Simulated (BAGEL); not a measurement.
# UHF/3-21G (density fitting with qzvpp-jkfit) run of CH3O2S (SMILES C[S](=O)=O)

Aim: the energy change on altering one bond length of CH3O2S at UHF/3-21G (density fitting with qzvpp-jkfit), from 2 runs. 

The results are computed with BAGEL 1.2.2.

2 further runs of the same task are left out: 2 that didn't finish. Runs told in other sessions of the task aren't counted.

**What is known from experiment.**

The methylsulfonyl radical is pyramidal at sulfur, which bonds to one methyl group and two oxygens, and its unpaired electron is shared between the sulfur and the oxygens.

The spin distribution was probed by X-band EPR at room temperature on a gamma-irradiated single crystal of dimethyl sulfone, where the radical forms by loss of a methyl group; it was identified with the help of molecular orbital calculations on model radicals [1]. The g tensor is axial, with g∥ = 2.0036 and g⊥ = 2.0075, each ±0.0003, and an average of 2.0062 [1]. Weak ³³S satellites at the same g values give A∥ = 9.1 mT and A⊥ = 6.2 mT, each ±0.05 mT, and an average of 7.2 mT [1]. This large isotropic part points to appreciable sulfur s character in the singly occupied orbital, as expected for a pyramidal centre. These values describe a radical held in its host crystal, not a free one.

The S–O bonds show in the infrared spectrum of the radical in an argon matrix at 10 K, made by photoisomerization of CH₃SOO: the antisymmetric SO₂ stretch lies at 1274.2 cm⁻¹ and the symmetric one at 1074.5 cm⁻¹ [2]. Both are anharmonic fundamentals, so exact harmonic wavenumbers would lie higher, by roughly 10–30 cm⁻¹.

Sources

[1] "Experimental and Theoretical Electron Paramagnetic Resonance (EPR) Study on the Temperature-Dependent Structural Changes of Methylsulfanylmethane" (2011, doi:10.3390/ijms12084909)
[2] "Spectroscopic characterization of two peroxyl radicals during the O2-oxidation of the methylthio radical" (2022, doi:10.1038/s42004-022-00637-z)

This is context; the session makes no direct comparison.

**1. The system as given**

CH3O2S has 7 atoms, charge 0, and is taken as a doublet. As SMILES, `C[S](=O)=O`. The shape is that of a PBE0-D4/def2-TZVP optimisation.

Bond lengths: C1–S2 1.798 Å, S2–O3 1.450 Å, S2–O4 1.450 Å, C1–H5 1.088 Å, C1–H6 1.088 Å, C1–H7 1.091 Å. Angles: C1–S2–O3 107.2°, C1–S2–O4 107.2°, O3–S2–O4 121.5°, S2–C1–H5 108.0°, S2–C1–H6 108.0°, S2–C1–H7 106.3°, H5–C1–H6 112.1°, H5–C1–H7 111.1°, H6–C1–H7 111.1°.

**2. The energy at UHF/3-21G (density fitting with qzvpp-jkfit)**

File input.json:

```json
{ "bagel": [

{
  "title": "molecule",
  "basis": "3-21g",
  "df_basis": "qzvpp-jkfit",
  "angstrom": true,
  "geometry": [
    { "atom": "C", "xyz": [   -0.532300,    0.464500,   -0.284100 ] },
    { "atom": "S", "xyz": [    0.474000,   -0.693500,    0.653300 ] },
    { "atom": "O", "xyz": [    0.598200,   -1.897300,   -0.145500 ] },
    { "atom": "O", "xyz": [    1.640800,    0.031500,    1.117700 ] },
    { "atom": "H", "xyz": [   -1.455100,   -0.039900,   -0.562200 ] },
    { "atom": "H", "xyz": [   -0.715000,    1.335200,    0.342000 ] },
    { "atom": "H", "xyz": [    0.050700,    0.731400,   -1.166900 ] }
  ]
},
{
  "title": "uhf",
  "nopen": 1
},
{
  "title": "print",
  "file": "orbitals.molden",
  "orbitals": true
}

]}
```

Started as:

```
BAGEL_NUM_THREADS=1 BAGEL input.json > input.out
```

Log:

```text
* using 1 threads per process

  ===============================================================
  ===============================================================

  *** Geometry ***

  { "atom" : "C", "xyz" : [     -1.005901,      0.877778,     -0.536871 ] },
  { "atom" : "S", "xyz" : [      0.895730,     -1.310525,      1.234558 ] },
  { "atom" : "O", "xyz" : [      1.130434,     -3.585377,     -0.274955 ] },
  { "atom" : "O", "xyz" : [      3.100663,      0.059526,      2.112147 ] },
  { "atom" : "H", "xyz" : [     -2.749740,     -0.075400,     -1.062404 ] },
  { "atom" : "H", "xyz" : [     -1.351154,      2.523162,      0.646286 ] },
  { "atom" : "H", "xyz" : [      0.095809,      1.382146,     -2.205121 ] },

  Number of auxiliary basis functions:      411

  Since a DF basis is specified, we compute 2- and 3-index integrals:
    o Being stored without compression. Storage requirement is 0.007 GB

  Number of basis functions:       46
  Number of electrons      :       41

    * METHOD: MOLECULE                             0.10

  *** Open-shell HF ***

  === Nuclear Repulsion ===
   183.1846243706

      * DIIS with orbital gradients will be used.

  === UHF iteration (3-21g) ===
      0       -583.36167189          0.06252951           0.04
      1       -583.50734706          0.04271334           0.04
      2       -583.55932148          0.02911090           0.04
      3       -583.59885156          0.00158489           0.04
      4       -583.59998389          0.00094530           0.04
      5       -583.60048056          0.00055749           0.04
      6       -583.60073933          0.00025454           0.04
      7       -583.60080315          0.00014011           0.04
      8       -583.60082320          0.00007980           0.04
      9       -583.60082936          0.00004825           0.04
     10       -583.60083234          0.00002516           0.04
     11       -583.60083291          0.00000973           0.04
     12       -583.60083297          0.00000539           0.04
     13       -583.60083299          0.00000303           0.04
     14       -583.60083299          0.00000199           0.04
     15       -583.60083300          0.00000124           0.04
     16       -583.60083300          0.00000127           0.04
     17       -583.60083300          0.00000123           0.04
     18       -583.60083300          0.00000123           0.04
     19       -583.60083300          0.00000123           0.04
     20       -583.60083300          0.00000121           0.04
     21       -583.60083300          0.00000110           0.04
     22       -583.60083300          0.00000122           0.04
     23       -583.60083299          0.00000095           0.04
     24       -583.60083297          0.00000046           0.04
     25       -583.60083297          0.00000031           0.04
     26       -583.60083297          0.00000016           0.04
     27       -583.60083297          0.00000009           0.04
     28       -583.60083297          0.00000007           0.04
     29       -583.60083297          0.00000004           0.04
     30       -583.60083297          0.00000003           0.04
     31       -583.60083297          0.00000002           0.04
     32       -583.60083297          0.00000001           0.04
     33       -583.60083297          0.00000001           0.04
    * SCF iteration converged.

    * S^2 (UHF) is 0.7770

    * Permanent dipole moment:
           (    1.426656,    -0.931133,     0.239540) a.u.

    * METHOD: UHF                                  1.43

    * METHOD: PRINT                                0.00

  ===============================================================
```

Run time: 1.6 s. Hardware: 1 thread of Arm Neoverse V2, shared host.

**3. The distorted shape, same level**

File hf.json:

```json
{ "bagel": [

{
  "title": "molecule",
  "basis": "3-21g",
  "df_basis": "qzvpp-jkfit",
  "angstrom": true,
  "geometry": [
    { "atom": "C", "xyz": [      -0.823788,       0.331056,       0.157281 ] },
    { "atom": "S", "xyz": [       0.182512,      -0.826944,       1.094681 ] },
    { "atom": "O", "xyz": [       0.306712,      -2.030744,       0.295881 ] },
    { "atom": "O", "xyz": [       1.349312,      -0.101944,       1.559081 ] },
    { "atom": "H", "xyz": [      -1.746588,      -0.173344,      -0.120819 ] },
    { "atom": "H", "xyz": [      -1.006488,       1.201756,       0.783381 ] },
    { "atom": "H", "xyz": [       0.050700,       0.731400,      -1.166900 ] }
  ]
},

{
  "title": "uhf",
  "nopen": 1
},

{
  "title": "print",
  "file": "orbitals.molden",
  "orbitals": true
}

]}
```

Started as:

```
BAGEL_NUM_THREADS=1 BAGEL hf.json > hf.out
```

Log:

```text
* using 1 threads per process

  ===============================================================
  ===============================================================

  *** Geometry ***

  { "atom" : "C", "xyz" : [     -1.556734,      0.625605,      0.297218 ] },
  { "atom" : "S", "xyz" : [      0.344898,     -1.562698,      2.068647 ] },
  { "atom" : "O", "xyz" : [      0.579602,     -3.837550,      0.559134 ] },
  { "atom" : "O", "xyz" : [      2.549830,     -0.192646,      2.946236 ] },
  { "atom" : "H", "xyz" : [     -3.300573,     -0.327573,     -0.228315 ] },
  { "atom" : "H", "xyz" : [     -1.901987,      2.270990,      1.480376 ] },
  { "atom" : "H", "xyz" : [      0.095809,      1.382146,     -2.205121 ] },

  Number of auxiliary basis functions:      411

  Since a DF basis is specified, we compute 2- and 3-index integrals:
    o Being stored without compression. Storage requirement is 0.007 GB

  Number of basis functions:       46
  Number of electrons      :       41

    * METHOD: MOLECULE                             0.10

  *** Open-shell HF ***

  === Nuclear Repulsion ===
   181.3214703564

      * DIIS with orbital gradients will be used.

  === UHF iteration (3-21g) ===
      0       -583.26429934          0.06297026           0.04
      1       -583.41052429          0.04478430           0.04
      2       -583.46564277          0.03118434           0.04
      3       -583.51117857          0.00187324           0.04
      4       -583.51269240          0.00113236           0.04
      5       -583.51344003          0.00067062           0.04
      6       -583.51391292          0.00032615           0.04
      7       -583.51410178          0.00017631           0.04
      8       -583.51419499          0.00011136           0.04
      9       -583.51425917          0.00007316           0.04
     10       -583.51432506          0.00005296           0.04
     11       -583.51437344          0.00004258           0.04
     12       -583.51440588          0.00003836           0.04
     13       -583.51443866          0.00003573           0.04
     14       -583.51450189          0.00002957           0.04
     15       -583.51455983          0.00002051           0.04
     16       -583.51458114          0.00001326           0.04
     17       -583.51458474          0.00000802           0.04
     18       -583.51458453          0.00000596           0.04
     19       -583.51458493          0.00000450           0.04
     20       -583.51458514          0.00000207           0.04
     21       -583.51458519          0.00000155           0.04
     22       -583.51458518          0.00000115           0.04
     23       -583.51458519          0.00000117           0.04
     24       -583.51458518          0.00000115           0.04
     25       -583.51458518          0.00000116           0.04
     26       -583.51458519          0.00000111           0.04
     27       -583.51458519          0.00000111           0.04
     28       -583.51458520          0.00000106           0.04
     29       -583.51458521          0.00000108           0.04
     30       -583.51458521          0.00000108           0.04
     31       -583.51458520          0.00000103           0.04
     32       -583.51458519          0.00000080           0.04
     33       -583.51458520          0.00000065           0.04
     34       -583.51458519          0.00000037           0.04
     35       -583.51458519          0.00000030           0.04
     36       -583.51458519          0.00000020           0.04
     37       -583.51458519          0.00000015           0.04
     38       -583.51458519          0.00000007           0.04
     39       -583.51458519          0.00000005           0.04
     40       -583.51458519          0.00000003           0.04
     41       -583.51458519          0.00000002           0.04
     42       -583.51458519          0.00000001           0.04
    * SCF iteration converged.

    * S^2 (UHF) is 0.8512

    * Permanent dipole moment:
           (    1.433802,    -0.890614,     0.174173) a.u.

    * METHOD: UHF                                  1.79

    * METHOD: PRINT                                0.00

  ===============================================================
```

Wall time 2 s (1 thread of Arm Neoverse V2, shared host).

**4. Outcome**

At UHF/3-21G (density fitting with qzvpp-jkfit):

```
                                                         quantity          value
                                        first shape: total energy  -583.60083 Eh
                                       first shape: dipole moment         4.37 D
                                                first shape: ⟨S²⟩          0.777
                                    distorted shape: total energy  -583.51459 Eh
                                   distorted shape: dipole moment         4.31 D
                                            distorted shape: ⟨S²⟩          0.851
energy change with the C1–H7 bond stretched from 1.091 to 1.637 Å       2.347 eV
```

In words: With the C1–H7 bond stretched from 1.091 to 1.637 Å the energy rises by 2.35 eV (226 kJ/mol). The first shape isn't relaxed at this level, so the change isn't measured from a minimum. ⟨S²⟩ (distorted shape) is 0.85 where a pure doublet has 0.75: the reference is spin-contaminated.
